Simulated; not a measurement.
# AlNH (quartet): wave-function methods side by side at a displaced geometry (v1), cc-pVDZ, part 2 of 2

Gaussian basis; cc-pVDZ, core rule «outside noble gas», up to 6 orbitals frozen. Earlier steps stand in the parts before.

## 8. CCSDT(Q) on UHF

in.yaml

```yaml
crystal:
  periodic: [false, false, false]
  atoms:
    - {symbol: Al, position_ang: [-0.000853, -0.100316, 0.622435]}
    - {symbol: N, position_ang: [-0.001686, 0.095729, -1.295886]}
    - {symbol: H, position_ang: [0.046278, 1.355087, 1.346149]}
basis:
  gaussian: {orbitals: cc-pVDZ}
magnetization: {spin_polarized: true, initial_magnetization: 3}
correlation: {method: ccsdt_q, electrons: outside_noble_gas}
```

Started as:

```console
$ dft run in.yaml --threads 1 --pin off --events-out ev --progress --plain --max-ram 2393MiB
```

Standard output (excerpt; [...] marks lines left out):

```text
Functional definition: HF
  name "HF"
  cite "Fock, Z. Phys. 61, 126 (1930) doi:10.1007/BF01340294"
  parent pbe
[...]
673 factors; integrals over basis functions are off by at most 2.3e-7 eV
[...]
mean field -8077.81455410 eV, -296.8542095239 hartree, gradient 5.9e-6 eV, S^2 3.774022; 9 other end points of the search recorded, 0 dependent functions left out
determinant -8077.81455410 eV, -296.8542095239 hartree, with singles and doubles -8082.45186570 eV, -297.0246275820 hartree
determinant -8076.58621862 eV, -296.8090690276 hartree, with singles and doubles -8081.34416427 eV, -296.9839203049 hartree
determinant -8076.28344640 eV, -296.7979423537 hartree, with singles and doubles -8081.01704650 eV, -296.9718989488 hartree
determinant -8075.22094341 eV, -296.7588960891 hartree, with singles and doubles -8080.10637395 eV, -296.9384323497 hartree
6 core orbitals not correlated: weight in the atoms' cores, before any rotation towards them, 1.000 or more for the frozen orbitals, at most 0.000 for the correlated occupied ones
reference -8077.81455410 eV, -296.8542095239 hartree; 6, 3 occupied and 25, 28 virtual orbitals, 673 factors
second order -3.81350453 eV of doubles, -0.00000000 eV of singles
cycle   1  -4.37154238 eV  change   -5.6e-1 eV  update   7.0e-2
[...]
cycle  25  -4.77202802 eV  change    6.5e-8 eV  update   9.9e-7
perturbative correction -0.00857477 eV, -0.0003151169 hartree
Total energy: -8082.59515689 eV, -297.0298934359 hartree
```

It took 11 s on 1 thread of Arm Neoverse V1, shared host.

From the report: ⟨S²⟩ of the determinant 3.774 (pure quartet: 3.75); correlation -4.7806 eV; T1 0.029; largest double amplitude 0.04.

## 9. CASSCF and MRCISD+Q, 9 electrons in 9 orbitals

in.yaml

```yaml
crystal:
  periodic: [false, false, false]
  atoms:
    - {symbol: Al, position_ang: [-0.000853, -0.100316, 0.622435]}
    - {symbol: N, position_ang: [-0.001686, 0.095729, -1.295886]}
    - {symbol: H, position_ang: [0.046278, 1.355087, 1.346149]}
basis:
  gaussian: {orbitals: cc-pVDZ}
magnetization: {spin_polarized: false, initial_magnetization: 3}
correlation: {method: fic_mrcisd_q, electrons: outside_noble_gas, active_space: {window: {electrons: 9, orbitals: 9}, shells: [{species: Al, l: s, shell: 3}, {species: Al, l: p, shell: 3}, {species: H, l: s, shell: 1}, {species: "N", l: s, shell: 2}, {species: "N", l: p, shell: 2}]}}
```

Same command.

Standard output (excerpt; [...] marks lines left out):

```text
Functional definition: HF
  name "HF"
  cite "Fock, Z. Phys. 61, 126 (1930) doi:10.1007/BF01340294"
  parent pbe
[...]
673 factors; integrals over basis functions are off by at most 2.3e-7 eV
[...]
mean field -8077.61636271 eV, -296.8469261245 hartree, gradient 2.2e-6 eV, S^2 3.750000; 9 other end points of the search recorded, 0 dependent functions left out
reference -8077.61636271 eV, -296.8469261245 hartree; 12, 9 occupied and 25, 28 virtual orbitals, 673 factors
state -8079.03742991 eV, -296.8991493809 hartree
contracted CI cycle   1: correlation 0.00000000 eV, 0.0000000000 hartree, residual 1.63e1 eV
contracted CI cycle   2: correlation -3.19998121 eV, -0.1175971403 hartree, residual 3.12e0 eV
contracted CI cycle   3: correlation -3.33920723 eV, -0.1227136021 hartree, residual 7.85e-1 eV
contracted CI cycle   4: correlation -3.34939098 eV, -0.1230878482 hartree, residual 2.29e-1 eV
contracted CI cycle   5: correlation -3.35022108 eV, -0.1231183540 hartree, residual 6.35e-2 eV
contracted CI cycle   6: correlation -3.35029534 eV, -0.1231210827 hartree, residual 2.25e-2 eV
contracted CI cycle   7: correlation -3.35030397 eV, -0.1231214001 hartree, residual 7.31e-3 eV
contracted CI cycle   8: correlation -3.35030486 eV, -0.1231214328 hartree, residual 2.45e-3 eV
contracted CI cycle   9: correlation -3.35030496 eV, -0.1231214364 hartree, residual 7.91e-4 eV
state -8079.03742991 eV, -296.8991493809 hartree; corrected -8082.56883613 eV, -297.0289261658 hartree
Total energy: -8082.56883613 eV, -297.0289261658 hartree
Checks for a lower state left out: starts, orbital_swaps
```

Run time: 4.5 s. Hardware: 1 thread of Arm Neoverse V1, shared host; peak memory 0.33 GiB.

From the report: 3,528 determinants; active occupations 1.99, 1.98, 1.96, 1.00, 1.00, 0.99, 0.03, 0.02, 0.01.

## 10. CASSCF and MRCISD+Q(relaxed), 9 electrons in 9 orbitals

in.yaml

```yaml
crystal:
  periodic: [false, false, false]
  atoms:
    - {symbol: Al, position_ang: [-0.000853, -0.100316, 0.622435]}
    - {symbol: N, position_ang: [-0.001686, 0.095729, -1.295886]}
    - {symbol: H, position_ang: [0.046278, 1.355087, 1.346149]}
basis:
  gaussian: {orbitals: cc-pVDZ}
magnetization: {spin_polarized: false, initial_magnetization: 3}
correlation: {method: fic_mrcisd_q_relaxed, electrons: outside_noble_gas, active_space: {window: {electrons: 9, orbitals: 9}, shells: [{species: Al, l: s, shell: 3}, {species: Al, l: p, shell: 3}, {species: H, l: s, shell: 1}, {species: "N", l: s, shell: 2}, {species: "N", l: p, shell: 2}]}}
```

The command is unchanged.

Standard output (excerpt; [...] marks lines left out):

```text
Functional definition: HF
  name "HF"
  cite "Fock, Z. Phys. 61, 126 (1930) doi:10.1007/BF01340294"
  parent pbe
[...]
673 factors; integrals over basis functions are off by at most 2.3e-7 eV
[...]
mean field -8077.61636271 eV, -296.8469261245 hartree, gradient 2.2e-6 eV, S^2 3.750000; 9 other end points of the search recorded, 0 dependent functions left out
reference -8077.61636271 eV, -296.8469261245 hartree; 12, 9 occupied and 25, 28 virtual orbitals, 673 factors
state -8079.03742991 eV, -296.8991493809 hartree
contracted CI cycle   1: correlation 0.00000000 eV, 0.0000000000 hartree, residual 1.63e1 eV
contracted CI cycle   2: correlation -3.19998121 eV, -0.1175971403 hartree, residual 3.32e0 eV
contracted CI cycle   3: correlation -3.34559534 eV, -0.1229483610 hartree, residual 1.26e0 eV
contracted CI cycle   4: correlation -3.37471546 eV, -0.1240185057 hartree, residual 5.50e-1 eV
[...]
contracted CI cycle   6: correlation -3.38195773 eV, -0.1242846541 hartree, residual 1.77e-1 eV
contracted CI cycle   7: correlation -3.38256177 eV, -0.1243068524 hartree, residual 1.04e-1 eV
contracted CI cycle   8: correlation -3.38276163 eV, -0.1243141971 hartree, residual 5.30e-2 eV
contracted CI cycle   9: correlation -3.38281230 eV, -0.1243160591 hartree, residual 2.56e-2 eV
contracted CI cycle  10: correlation -3.38282675 eV, -0.1243165900 hartree, residual 1.47e-2 eV
contracted CI cycle  11: correlation -3.38283138 eV, -0.1243167602 hartree, residual 9.10e-3 eV
contracted CI cycle  12: correlation -3.38283299 eV, -0.1243168193 hartree, residual 5.30e-3 eV
contracted CI cycle  13: correlation -3.38283351 eV, -0.1243168387 hartree, residual 2.94e-3 eV
contracted CI cycle  14: correlation -3.38283368 eV, -0.1243168446 hartree, residual 1.47e-3 eV
state -8079.03742991 eV, -296.8991493809 hartree; corrected -8082.60968668 eV, -297.0304273957 hartree
Total energy: -8082.60968668 eV, -297.0304273957 hartree
Checks for a lower state left out: starts, orbital_swaps
```

Wall time 5.5 s (1 thread of Arm Neoverse V1, shared host); peak memory 0.33 GiB.

From the report: 3,528 determinants; active occupations 1.99, 1.98, 1.96, 1.00, 1.00, 0.99, 0.03, 0.02, 0.01.

## 11. CASSCF and NEVPT2, 9 electrons in 9 orbitals

in.yaml

```yaml
crystal:
  periodic: [false, false, false]
  atoms:
    - {symbol: Al, position_ang: [-0.000853, -0.100316, 0.622435]}
    - {symbol: N, position_ang: [-0.001686, 0.095729, -1.295886]}
    - {symbol: H, position_ang: [0.046278, 1.355087, 1.346149]}
basis:
  gaussian: {orbitals: cc-pVDZ}
magnetization: {spin_polarized: false, initial_magnetization: 3}
correlation: {method: sc_nevpt2, electrons: outside_noble_gas, active_space: {window: {electrons: 9, orbitals: 9}, shells: [{species: Al, l: s, shell: 3}, {species: Al, l: p, shell: 3}, {species: H, l: s, shell: 1}, {species: "N", l: s, shell: 2}, {species: "N", l: p, shell: 2}]}}
```

The command is unchanged.

Standard output:

```text
Functional definition: HF
  name "HF"
  cite "Fock, Z. Phys. 61, 126 (1930) doi:10.1007/BF01340294"
  parent pbe
  exchange = exact_x
  correlation = 0
673 factors; integrals over basis functions are off by at most 2.3e-7 eV
mean field evaluation 1: about -8076.6015 eV, gradient 9.3e0 eV
mean field evaluation 2: about -8076.6042 eV, gradient 9.3e0 eV
mean field evaluation 4: about -8077.5656 eV, gradient 2.0e0 eV
mean field evaluation 8: about -8077.6113 eV, gradient 2.2e-1 eV
mean field evaluation 16: about -8076.2820 eV, gradient 3.9e0 eV
mean field evaluation 32: about -8077.5060 eV, gradient 1.9e0 eV
mean field -8077.61636271 eV, -296.8469261245 hartree, gradient 2.2e-6 eV, S^2 3.750000; 9 other end points of the search recorded, 0 dependent functions left out
reference -8077.61636271 eV, -296.8469261245 hartree; 12, 9 occupied and 25, 28 virtual orbitals, 673 factors
state -8079.03742991 eV, -296.8991493809 hartree
state -8079.03742991 eV, -296.8991493809 hartree; corrected -8081.79477721 eV, -297.0004800252 hartree
Total energy: -8081.79477721 eV, -297.0004800252 hartree
Checks for a lower state left out: starts, orbital_swaps
```

Run time: 2.6 s. Hardware: 1 thread of Arm Neoverse V1, shared host.

From the report: 3,528 determinants; active occupations 1.99, 1.98, 1.96, 1.00, 1.00, 0.99, 0.03, 0.02, 0.01.

## 12. Natural occupations

Natural occupations of the CASSCF valence state about the gap (report; correlated orbitals 1 to 9): 1.992, 1.979, 1.963, 1.004, 1.000, 0.994, 0.032, 0.022, 0.014. The count of effectively unpaired electrons, Σ n²(2 − n)², is 3.01; a single determinant of this spin has 3.

## 13. Misses and costs

The yardstick is UCCSDT(Q), where the cluster series has nearly closed. Rows without a time come out of other runs: HF, MP2 and CCSD of CCSD(T), CCSDT of CCSDT(Q), CASSCF and MRCISD of the multireference runs.

Differences are taken before rounding.

```tsv
method	energy from the lowest RHF (kJ/mol)	from UCCSDT(Q) (kJ/mol)	time
RHF	0.0	+480.4	
UHF	-19.1	+461.3	
RMP2	-386.1	+94.3	
UMP2	-387.1	+93.3	
CISD	-443.4	+37.0	2 s
RCCSD	-466.1	+14.3	
UCCSD	-466.8	+13.6	
RCCSD(T)	-476.7	+3.7	1.8 s
UCCSD(T)	-476.8	+3.6	1.7 s
BCCD(T)	-476.6	+3.8	2 s
RCCSDT	-479.4	+1.0	
UCCSDT	-479.6	+0.8	
RCCSDT(Q)	-480.1	+0.2	12 s
UCCSDT(Q)	-480.4	0	11 s
CASSCF valence	-137.1	+343.3	
NEVPT2 valence	-403.2	+77.2	2.6 s
MRCISD valence	-460.4	+20.0	
MRCISD+Q valence	-477.8	+2.5	4.5 s
MRCISD+Q(relaxed) valence	-481.8	-1.4	5.5 s
```

Among the levels timed on like hardware and quicker than the yardstick, those that no quicker one beats, quickest first: UCCSD(T) (1.7 s, +3.6 kJ/mol); MRCISD+Q valence (4.5 s, +2.5 kJ/mol); MRCISD+Q(relaxed) valence (5.5 s, -1.4 kJ/mol).

## 14. Outcome

The summary covers parts 1 to 2.

| quantity | value |
| --- | --- |
| UCCSDT(Q) below the RHF energy | -4.9789 eV |
| RMP2 from UCCSDT(Q) | +94.3 kJ/mol |
| UMP2 from UCCSDT(Q) | +93.3 kJ/mol |
| RCCSD from UCCSDT(Q) | +14.3 kJ/mol |
| RCCSD(T) from UCCSDT(Q) | +3.7 kJ/mol |
| UCCSD(T) from UCCSDT(Q) | +3.6 kJ/mol |
| RCCSDT(Q) from UCCSDT(Q) | +0.2 kJ/mol |
| NEVPT2 valence from UCCSDT(Q) | +77.2 kJ/mol |
| MRCISD+Q valence from UCCSDT(Q) | +2.5 kJ/mol |
| MRCISD+Q(relaxed) valence from UCCSDT(Q) | -1.4 kJ/mol |
| levels within 1 kcal/mol (43 meV) | RCCSD(T), UCCSD(T), BCCD(T), RCCSDT, UCCSDT, RCCSDT(Q), MRCISD+Q valence, MRCISD+Q(relaxed) valence |
| T1 diagnostic | 0.036 |
| effectively unpaired electrons | 3.01 |

**Reading.** RCCSD(T) lands +3.7 kJ/mol from the yardstick (0.8 % of the correlation energy). One determinant dominates. Of the multireference levels listed MRCISD+Q(relaxed) valence comes nearest in total energy (-1.4 kJ/mol), which doesn't show that its space is the better one. These misses are within one basis, not against nature; the frozen cores of restricted and unrestricted runs differ, which can shift their rows.

For cost: MRCISD+Q(relaxed) valence gets within 1.4 kJ/mol in 5.5 s, where UCCSDT(Q) took 11 s; the quickest level in the cost chart, UCCSD(T), takes 1.7 s and misses by 3.6 kJ/mol.
